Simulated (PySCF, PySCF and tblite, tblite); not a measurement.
# C2H6O3S: conformers and averaged spectra, part 2 of 2

PySCF and tblite. Atoms count from 0.

## Step 7: Shieldings, conformer 2: PBE0/pcSseg-1 in chloroform

Job settings and geometry (Å):

```
{"job": {"xc": "PBE0", "basis": "pcSseg-1", "solvent": "chloroform", "kind": "nmr", "pop": false}, "charge": 0, "multiplicity": 1}
C     -1.627180     0.048826     0.172310
C     -0.349916    -0.462609    -0.464052
S      1.029964     0.568021    -0.001828
O      0.842328     1.883901    -0.572553
O      1.323485     0.392491     1.412580
O      2.222993    -0.177909    -0.822283
H     -1.545435     0.040852     1.268643
H     -2.471481    -0.592051    -0.118336
H     -1.839881     1.076288    -0.154696
H     -0.084494    -1.478656    -0.138811
H     -0.379348    -0.434916    -1.563191
H      2.882738    -0.441445    -0.162600
```

The log of the run:

```text
coarse grid: 10776 points
cycle   1  E = -702.8058188217  dE =  1.425e+00  |g| = 1.196e+00  |ddm| = 3.266e+00
cycle   2  E = -702.3678214510  dE =  4.380e-01  |g| = 1.976e+00  |ddm| = 2.140e+00
cycle   3  E = -703.0505484958  dE = -6.827e-01  |g| = 1.913e-01  |ddm| = 1.455e+00
cycle   4  E = -703.0568508975  dE = -6.302e-03  |g| = 7.690e-02  |ddm| = 1.728e-01
cycle   5  E = -703.0577904175  dE = -9.395e-04  |g| = 2.121e-02  |ddm| = 5.379e-02
cycle   6  E = -703.0578839685  dE = -9.355e-05  |g| = 4.200e-03  |ddm| = 1.784e-02
cycle   7  E = -703.0578873970  dE = -3.428e-06  |g| = 1.457e-03  |ddm| = 3.924e-03
final grid: 100024 points
cycle   8  E = -703.1257085706  dE = -2.078e-05  |g| = 1.134e-02  |ddm| = 2.212e-02
cycle   9  E = -703.1256848962  dE =  2.367e-05  |g| = 1.575e-02  |ddm| = 1.968e-02
cycle  10  E = -703.1257337496  dE = -4.885e-05  |g| = 1.908e-03  |ddm| = 1.162e-02
cycle  11  E = -703.1257344059  dE = -6.563e-07  |g| = 3.095e-04  |ddm| = 1.519e-03
cycle  12  E = -703.1257344210  dE = -1.504e-08  |g| = 1.485e-04  |ddm| = 3.039e-04
cycle  13  E = -703.1257344248  dE = -3.808e-09  |g| = 3.692e-05  |ddm| = 1.122e-04
cycle  14  E = -703.1257344250  dE = -2.337e-10  |g| = 1.225e-05  |ddm| = 2.978e-05
converged SCF energy = -703.1257344250

GIAO shielding tensors (ppm)
atom      isotropic    diamagn.    paramagn.     s11        s22        s33       span
  0 C      176.618     248.426     -71.808    168.979    173.859    187.017     18.038
  1 C      129.890     256.564    -126.673    104.441    114.332    170.898     66.457
  2 S      153.813    1051.514    -897.701     23.194    139.624    298.621    275.427
  3 O      102.474     400.489    -298.015     68.677     83.092    155.653     86.976
  4 O      106.828     402.134    -295.305     55.851     94.344    170.291    114.439
  5 O      120.980     394.508    -273.528     23.946     55.099    283.894    259.948
  6 H       29.781      30.009      -0.228     25.179     28.764     35.401     10.223
  7 H       29.835      28.214       1.622     25.416     26.677     37.412     11.996
  8 H       29.803      29.641       0.162     25.121     28.758     35.530     10.409
  9 H       28.202      31.578      -3.376     24.210     27.966     32.429      8.219
 10 H       28.013      30.779      -2.766     24.202     27.847     31.988      7.786
 11 H       26.031      29.355      -3.324     21.049     21.832     35.212     14.163
```

Run time: 11 s. Hardware: 1 thread of Arm Neoverse V1, shared host; peak memory 0.77 GiB.

Key values: HOMO -9.02 eV, LUMO 1.15 eV; dipole 4.24 D.

## Step 8: Shieldings, conformer 3: PBE0/pcSseg-1 in chloroform

Job settings and geometry (Å):

```
{"job": {"xc": "PBE0", "basis": "pcSseg-1", "solvent": "chloroform", "kind": "nmr", "pop": false}, "charge": 0, "multiplicity": 1}
C      1.482517     0.198927     0.326329
C      0.368651     0.060790    -0.688052
S     -1.125566    -0.623168     0.007078
O     -2.162615    -0.625626    -1.010795
O     -0.793878    -1.809448     0.763616
O     -1.528388     0.535281     1.082097
H      1.723127    -0.777383     0.768891
H      1.193638     0.884998     1.135003
H      2.384546     0.596429    -0.160648
H      0.067148     1.014220    -1.146012
H      0.616744    -0.641576    -1.499408
H     -2.340551     0.947557     0.748855
```

The log of the run:

```text
coarse grid: 10776 points
cycle   1  E = -702.8062831807  dE =  1.427e+00  |g| = 1.196e+00  |ddm| = 3.267e+00
cycle   2  E = -702.3684629151  dE =  4.378e-01  |g| = 1.976e+00  |ddm| = 2.163e+00
cycle   3  E = -703.0505200657  dE = -6.821e-01  |g| = 1.914e-01  |ddm| = 1.476e+00
cycle   4  E = -703.0568747824  dE = -6.355e-03  |g| = 7.748e-02  |ddm| = 1.749e-01
cycle   5  E = -703.0578455261  dE = -9.707e-04  |g| = 2.113e-02  |ddm| = 5.430e-02
cycle   6  E = -703.0579376922  dE = -9.217e-05  |g| = 4.187e-03  |ddm| = 1.751e-02
cycle   7  E = -703.0579411006  dE = -3.408e-06  |g| = 1.463e-03  |ddm| = 3.879e-03
final grid: 100024 points
cycle   8  E = -703.1262746253  dE = -2.216e-05  |g| = 1.158e-02  |ddm| = 2.114e-02
cycle   9  E = -703.1262484126  dE =  2.621e-05  |g| = 1.633e-02  |ddm| = 2.051e-02
cycle  10  E = -703.1263009572  dE = -5.254e-05  |g| = 2.036e-03  |ddm| = 1.223e-02
cycle  11  E = -703.1263017045  dE = -7.473e-07  |g| = 3.218e-04  |ddm| = 1.591e-03
cycle  12  E = -703.1263017202  dE = -1.567e-08  |g| = 1.539e-04  |ddm| = 3.097e-04
cycle  13  E = -703.1263017243  dE = -4.115e-09  |g| = 3.779e-05  |ddm| = 1.167e-04
cycle  14  E = -703.1263017245  dE = -2.478e-10  |g| = 1.296e-05  |ddm| = 3.124e-05
converged SCF energy = -703.1263017245

GIAO shielding tensors (ppm)
atom      isotropic    diamagn.    paramagn.     s11        s22        s33       span
  0 C      175.084     248.547     -73.463    165.740    172.817    186.696     20.956
  1 C      129.697     256.234    -126.537    101.719    116.039    171.332     69.613
  2 S      157.353    1050.973    -893.620     22.595    137.310    312.154    289.559
  3 O       98.028     400.124    -302.096     45.284    107.910    140.892     95.608
  4 O      106.848     400.670    -293.822     60.263    106.657    153.623     93.359
  5 O      129.782     395.754    -265.971     28.892     73.379    287.076    258.184
  6 H       29.774      29.849      -0.075     25.240     28.708     35.374     10.134
  7 H       29.766      30.033      -0.267     25.253     28.897     35.148      9.895
  8 H       29.852      28.295       1.557     25.348     26.761     37.448     12.100
  9 H       28.184      31.519      -3.335     24.245     27.962     32.344      8.098
 10 H       28.162      30.538      -2.376     24.307     27.829     32.349      8.041
 11 H       26.304      30.033      -3.729     21.075     21.914     35.922     14.847
```

Run time: 11 s. Hardware: 1 thread of Arm Neoverse V1, shared host; peak memory 0.77 GiB.

In short: HOMO -9.12 eV, LUMO 0.98 eV; dipole 4.56 D.

## Step 9: Averages: properties at PBE0/pcSseg-1 in chloroform

Job settings and geometry (Å):

```
{"job": {"study": "conf", "smiles": "CCS(=O)(=O)O", "search": {"seed": 2614, "n_embed": 90, "ff_keep": 18, "window": 3.0, "nmax": 6, "temps": [200, 250, 298.15, 350, 400], "t_ref": 298.15, "order": 0.001, "geom": true}, "level": {"nmr": {"xc": "PBE0", "basis": "pcSseg-1", "solvent": "chloroform"}}, "kind": "conf"}, "charge": 0, "multiplicity": 1}
C      1.409085    -0.571852     0.239907
C      0.344735    -0.054453    -0.701057
S     -1.029637     0.705626     0.142214
O     -0.540652     1.641785     1.142835
O     -2.013093     1.097555    -0.840412
O     -1.615196    -0.578712     0.960166
H      1.005876    -1.359703     0.891860
H      1.797891     0.240355     0.869946
H      2.243457    -0.997423    -0.335660
H      0.710619     0.749618    -1.358566
H     -0.101902    -0.833568    -1.336099
H     -1.582758    -0.344565     1.900528
```

The log of the run:

```text
conformer  sym    E(xTB)   E(DFT)   G(298.15 K)  weight  dipole/D
    1     C1      0.000    0.000    0.000   0.4824    4.464
    2     C1      0.079    0.661    0.418   0.2381    4.241
    3     C1      0.097    0.275    0.323   0.2795    4.559

mean shielding (ppm) by class
class atoms           200 K      250 K   298.15 K      350 K      400 K
  0 C  0            175.288     175.35    175.392    175.426    175.449
  1 C  1            130.757    130.669    130.611    130.567    130.536
  2 S  2              155.8    155.758    155.726    155.699     155.68
  3 O  3,4          102.528    102.636    102.709    102.767    102.808
  4 O  5            128.178    127.865    127.648    127.478    127.355
  5 H  6,7,8         29.829     29.827     29.825     29.824     29.823
  6 H  9,10          28.156     28.154     28.153     28.152     28.151
  7 H  11            26.249      26.24     26.234     26.229     26.225
```

Wall time 35 s (1 thread of Arm Neoverse V1, shared host). This counts the runs that the step sums up.

The search (ETKDG and KDG, MMFF94s, GFN2-xTB) embedded 90 structures, kept 3 distinct ones after the force field and 3 after xTB; 3 were carried on (window 3.0 kcal/mol at the search's own energies). Energies: PBE0/pcSseg-1 in chloroform with D3(BJ).

Conformer by conformer (298 K):

| no. | group | mirror pair | ΔE xTB | ΔE DFT | ΔG | weight (%) | μ (D) | C0–C1–S2–O5 (°) | O3–S2–O5–H11 (°) | A, B, C (GHz) |
| --- | --- | --- | --- | --- | --- | --- | --- | --- | --- | --- |
| 1 | C1 | yes | 0.00 | 0.00 | 0.00 | 48.2 | 4.46 | -64 | 6 | 4.47, 2.48, 2.40 |
| 2 | C1 | yes | 0.08 | 0.66 | 0.42 | 23.8 | 4.24 | -179 | 124 | 4.56, 2.40, 2.38 |
| 3 | C1 | yes | 0.10 | 0.28 | 0.32 | 27.9 | 4.56 | 64 | -2 | 4.51, 2.43, 2.42 |

Energies in kcal/mol. ΔG holds xTB vibrations and rotation, symmetry numbers and mirror pairs.

Weights (%) by temperature:

| no. | 200 K | 250 K | 298 K | 350 K | 400 K |
| --- | --- | --- | --- | --- | --- |
| 1 | 57.0 | 51.7 | 48.2 | 45.6 | 43.7 |
| 3 | 25.3 | 27.0 | 27.9 | 28.6 | 29.1 |
| 2 | 17.7 | 21.3 | 23.8 | 25.8 | 27.2 |

Other ways of weighting, at the same temperature:

| scheme | 1 | 3 | 2 | mean μ (D) |
| --- | --- | --- | --- | --- |
| DFT free energy | 48 | 28 | 24 | 4.44 |
| DFT energy, symmetry counted | 51 | 32 | 17 | 4.46 |
| DFT energy alone | 51 | 32 | 17 | 4.46 |
| xTB energy, symmetry counted | 37 | 31 | 32 | 4.42 |
| xTB free energy | 32 | 25 | 42 | 4.39 |
| lowest conformer only | 100 | 0 | 0 | 4.46 |
| equal weights | 33 | 33 | 33 | 4.42 |
| conformers found from three starts alone | 0 | 0 | 100 | 4.24 |

Shifts against references run at the same level (¹⁷O H2O 341.0, ³³S CS2 495, ¹H TMS 31.25, ¹³C TMS 185.2 ppm of shielding), by class of atoms, at 298 K:

| atoms | environment | no. 1 | no. 3 | no. 2 | average | measured |
| --- | --- | --- | --- | --- | --- | --- |
| C1 | sp3 CH2 bonded to S | 53.7 | 55.5 | 55.3 | 54.6 | 46.7 |
| C0 | methyl carbon | 10.2 | 10.1 | 8.5 | 9.8 | 8.0 |
| H11 | hydrogen on an oxygen bonded to S | 4.95 | 4.94 | 5.22 | 5.01 | – |
| H9, H10 | hydrogen on an sp3 CH2 bonded to S | 3.08 | 3.07 | 3.14 | 3.09 | – |
| H6, H7, H8 | hydrogen on a methyl carbon | 1.40 | 1.45 | 1.44 | 1.42 | – |
| S2 | sulfonyl sulfur | 340 | 338 | 342 | 340 | – |
| O3, O4 | S=O oxygen | 239.1 | 238.5 | 236.3 | 238.3 | – |
| O5 | oxygen bonded to S, H | 211.3 | 211.2 | 220.0 | 213.3 | – |

Measured: solution, not stated per compound (mostly CDCl3 or CCl4); Pretsch, Buehlmann, Badertscher, Structure Determination of Organic Compounds, 4th ed. (2009).

Effective distances for nuclear Overhauser effects, ⟨r⁻⁶⟩^(−1/6) over all pairs of two classes (Å): H6···H9 2.66; H9···H11 3.50; H6···H11 3.66.

## Step 10: Results

What follows sums up all 2 parts.

| quantity | value |
| --- | --- |
| conformers | 3; the first in weight is no. 1 (C1), 48 % at 298 K |
| root-mean-square dipole | 4.44 D |
| averaged ¹³C shifts (PBE0/pcSseg-1 in chloroform) | 54.6, 9.8 ppm |
| averaged ¹H shifts (PBE0/pcSseg-1 in chloroform) | 5.01, 3.09, 1.42 ppm |

**Reading.** At 298 K conformer 1 holds 48 % of the ensemble (57 % at 200 K, 44 % at 400 K). Among conformers over 5 %, H11 differs by 0.27 ppm, while the average moves by 0.02 ppm from 200 to 400 K. Against 2 measured ¹³C shifts the average misses by 4.8 ppm, the leading conformer alone by 4.6 ppm. Vibration is missing from the shifts, so part of that gap is not the functional's. Protons on O, N, S or Se exchange and bind to solvent, so their values hold for the lone molecule only.
